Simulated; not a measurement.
Sn (diamond): measured values beside static-lattice DFT from the program (plane waves, PAW), each functional on its own relaxed cell.

Basis and source of the measured values:
- a, V: static lattice; 0 K; static lattice: zero-point anharmonic expansion removed; as given in Daniel Mejia-Rodriguez, S. B. Trickey, Physical review. B. (2018), arXiv:1807.09216
- B₀: static lattice; 0 K; 0 K value with the zero-point phonon effect removed; as given in Daniel Mejia-Rodriguez, S. B. Trickey, Physical review. B. (2018), arXiv:1807.09216
- gap: temperature not stated; as given in arXiv:1807.05623
- C11, C12, C44: 0 K or low temperature; as given in arXiv:2110.11888

```tsv
quantity	measured	LDA	PBE	PBEsol	r²SCAN
a (Å)	6.477	6.474	6.656	6.541	6.568
V (Å³/atom)	33.97	33.91	36.87	34.99	35.42
B₀ (GPa)	42.8	44.6	35.5	41.3	42.7
gap (eV)	0.00	0.00	0.00	0.00	0.00
C11 (GPa)	69.0	66.3	–	61.7	66.3
C12 (GPa)	29.3	34.0	–	31.2	30.9
C44 (GPa)	36.2	28.5	–	26.7	31.2
gap with spin–orbit coupling (eV)	0.00	–	0.00	0.00	0.00
```

Errors where the measurement is reduced to the static lattice: a: LDA -0.1 %, PBE 2.8 %, PBEsol 1.0 %, r²SCAN 1.4 %; V: LDA -0.2 %, PBE 8.5 %, PBEsol 3.0 %, r²SCAN 4.3 %; B₀: LDA 4.3 %, PBE -16.9 %, PBEsol -3.5 %, r²SCAN -0.3 %.

Where the basis is not the static lattice, differences also hold thermal and zero-point effects, which the calculations leave out.

Not the usual ambient phase: Sn, diamond. All cells were relaxed under the symmetry of their starts (and spin orders); stability against distortions was not tested throughout. Spin–orbit coupling is left out wherever it is not named.

Potentials: the earlier of the program's two PAW sets. The files were generated under PBE; for other functionals the program regenerates the frozen cores, and for LDA and PBEsol the local potential too.

The program is a plane-wave DFT code.
